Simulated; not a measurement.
Property card for TeAs

Level of theory: DFT PBEsol, scalar-relativistic, plane waves, PAW.

Plane waves to 420 eV, a k mesh through Γ of 12×12×12 on the computed 2-atom cell and Gaussian smearing (0.10 eV); no spin polarisation.

The structure is relaxed at this level of theory with its symmetry kept. Whether it is the stable form of this composition wasn't checked.

Symmetry: Fm-3m, No. 225, cubic system. Conventional cell: a = 5.848 Å, b = 5.848 Å, c = 5.848 Å, α = 90.00°, β = 90.00°, γ = 90.00°. Te (site symmetry m-3m) is surrounded by 6 As at 2.92 Å. Around As (site symmetry m-3m) lie 6 Te at 2.92 Å.

```
Volume per atom                                                   : 25.00 Å³
Formation energy from the elements' standard states (uncorrected) : +0.070 eV/atom
Kohn–Sham band gap                                                : none (metal)
Density of states at the Fermi level                              : 1.05 states/eV per cell
Löwdin character within 0.5 eV of the Fermi level                 : As 4p 59 %, Te 5p 30 %
Bulk modulus                                                      : 73 GPa
Its pressure derivative                                           : 4.3
Bader charges (e)                                                 : Te (1 in the cell) 0.07, As (1 in the cell) -0.07
```

Spin-orbit coupling is left out, which matters for the bands of heavy elements.

Timing: 8 of the runs behind this (inputs of 2 to 3 atoms) took 3.1 to 22 s of wall time each (median 4.9 s), on 1 to 4 threads of Arm Neoverse V2 (where recorded). For example: PBEsol cell relaxation, 4.5 s on 4 threads; PBEsol single point (5 runs), 3.6 to 22 s each on one thread. The times give a sense of scale, and aren't a controlled comparison. Some hosts were shared with other jobs. The program was a development build.
